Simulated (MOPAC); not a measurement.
Input for MOPAC: PM6 on ClFH2O (a complex).

```
PM6 1SCF PRECISE CHARGE=0 THREADS=1
ClFH2O

O     -0.32912048 1     0.46415497 1     0.02710747 1
H     -0.71488718 1    -0.33334068 1    -0.35451210 1
H      0.54676287 1     0.55023295 1    -0.36768104 1
F      0.38844905 1    -0.50245877 1     3.96601233 1
Cl     0.08508484 1    -0.09257964 1     2.37571159 1
```

Output:

```
*******************************************************************************
 **                                                                           **
 **                              MOPAC v23.2.5                                **
 **                                                                           **
 *******************************************************************************
 ** MOPAC's Digital Object Identifier: https://doi.org/10.5281/zenodo.6511958 **
 **                                                                           **
 ** Please cite the open-source release paper for use of this MOPAC version:  **
 ** J. E. Moussa and J. J. P. Stewart (2026)                                  **
 ** MOPAC: An open-source semiempirical molecular orbital program             **
 ** J. Open Source Softw., 11(119), 8025, https://doi.org/10.21105/joss.08025 **
 *******************************************************************************

                              PM6 CALCULATION RESULTS

 *******************************************************************************
 *  PM6        - The PM6 Hamiltonian to be used
 *
 *
 *
 *                 CHARGE ON SYSTEM = 0
 *
 *
 *
 *  PRECISE    - TIGHTER CRITERIA TO BE USED
 *  1SCF       - DO 1 SCF AND THEN STOP
 *  THREADS=1  - MULTI-THREADING NOT USED
 *  T=         - A TIME OF 172800.0 SECONDS REQUESTED
 *  DUMP=N     - RESTART FILE WRITTEN EVERY 7200.0 SECONDS REQUESTED
 *******************************************************************************
PM6 1SCF PRECISE CHARGE=0 THREADS=1
 ClFH2O

   ATOM   CHEMICAL          X               Y               Z
  NUMBER   SYMBOL      (ANGSTROMS)     (ANGSTROMS)     (ANGSTROMS)

     1       O         -0.32912048  *   0.46415497  *   0.02710747  *
     2       H         -0.71488718  *  -0.33334068  *  -0.35451210  *
     3       H          0.54676287  *   0.55023295  *  -0.36768104  *
     4       F          0.38844905  *  -0.50245877  *   3.96601233  *
     5      Cl          0.08508484  *  -0.09257964  *   2.37571159  *



          CARTESIAN COORDINATES

    NO.       ATOM           X           Y           Z

     1         O         -0.3291      0.4642      0.0271
     2         H         -0.7149     -0.3333     -0.3545
     3         H          0.5468      0.5502     -0.3677
     4         F          0.3884     -0.5025      3.9660
     5        Cl          0.0851     -0.0926      2.3757

 General Reference for PM6:
 "Optimization of Parameters for Semiempirical Methods V: Modification of NDDO Approximations
 and Application to 70 Elements", J. J. P. Stewart, J. Mol. Mod., 13, 1173-1213 (2007)
 URL: https://link.springer.com/article/10.1007/s00894-007-0233-4

           Empirical Formula: H2 O F Cl  =     5 atoms



      MOLECULAR POINT GROUP   :   Cs


      RHF CALCULATION, NO. OF DOUBLY OCCUPIED LEVELS = 11


 -------------------------------------------------------------------------------
 PM6 1SCF PRECISE CHARGE=0 THREADS=1
 ClFH2O



     1SCF WAS SPECIFIED, SO BFGS WAS NOT USED
     SCF FIELD WAS ACHIEVED


                              PM6 CALCULATION
                                                       MOPAC v23.2.5 Linux




          FINAL HEAT OF FORMATION =        -74.35191 KCAL/MOL =    -311.08837 KJ/MOL


          COSMO AREA              =         90.72 SQUARE ANGSTROMS
          COSMO VOLUME            =         69.59 CUBIC ANGSTROMS

          IONIZATION POTENTIAL    =         11.068996 EV
          HOMO LUMO ENERGIES (EV) =        -11.069 -0.802
          NO. OF FILLED LEVELS    =         11
          MOLECULAR WEIGHT        =         72.4666         POINT GROUP:  Cs

          MOLECULAR DIMENSIONS (Angstroms)

            Atom       Atom       Distance
            F     4    H     3     4.46252
            H     3    H     2     1.51720
            H     2    O     1     0.49337


          SCF CALCULATIONS        =          1





   ATOM   CHEMICAL          X               Y               Z
  NUMBER   SYMBOL      (ANGSTROMS)     (ANGSTROMS)     (ANGSTROMS)

     1       O         -0.32912048  *   0.46415497  *   0.02710747  *
     2       H         -0.71488718  *  -0.33334068  *  -0.35451210  *
     3       H          0.54676287  *   0.55023295  *  -0.36768104  *
     4       F          0.38844905  *  -0.50245877  *   3.96601233  *
     5      Cl          0.08508484  *  -0.09257964  *   2.37571159  *

                             CARTESIAN COORDINATES

   1    O       -0.329120480     0.464154970     0.027107470
   2    H       -0.714887180    -0.333340680    -0.354512100
   3    H        0.546762870     0.550232950    -0.367681040
   4    F        0.388449050    -0.502458770     3.966012330
   5   Cl        0.085084840    -0.092579640     2.375711590


           Empirical Formula: H2 O F Cl  =     5 atoms



      MOLECULAR POINT GROUP   :   Cs


                  EIGENVALUES
 -42.50644 -30.65303 -25.58195 -19.14876 -17.23100 -17.23062 -15.85047 -14.62169
 -12.20896 -11.08802 -11.06900  -0.80248   3.62171   5.50432  86.75747  86.76512
  86.95591  87.15225  87.15260


              NET ATOMIC CHARGES AND DIPOLE CONTRIBUTIONS

  ATOM NO.   TYPE          CHARGE      No. of ELECS.   s-Pop       p-Pop       d-Pop
    1          O          -0.600452        6.6005     1.77528     4.82518
    2          H           0.314800        0.6852     0.68520
    3          H           0.314798        0.6852     0.68520
    4          F          -0.055121        7.0551     1.98719     5.06793
    5         Cl           0.025975        6.9740     1.99409     4.96668     0.01325
 DIPOLE           X         Y         Z       TOTAL
 POINT-CHG.     0.603    -0.889    -1.924     2.203
 HYBRID         0.166    -0.241    -0.205     0.357
 SUM            0.769    -1.130    -2.128     2.529


          ATOMIC ORBITAL ELECTRON POPULATIONS

     Atom    s        px        py        pz      x^2-y^2     xz        z^2       yz        xy
    1  O   1.77528   1.46274   1.59376   1.76868
    2  H   0.68520
    3  H   0.68520
    4  F   1.98719   1.96759   1.94246   1.15788
    5 Cl   1.99409   1.96524   1.93647   1.06498   0.00020   0.00259   0.00718   0.00304   0.00024

 **********************
 *                    *
 * JOB ENDED NORMALLY *
 *                    *
 **********************




 == MOPAC DONE ==
```

The run finished.

Cost: around 0.020 core-seconds (rough).
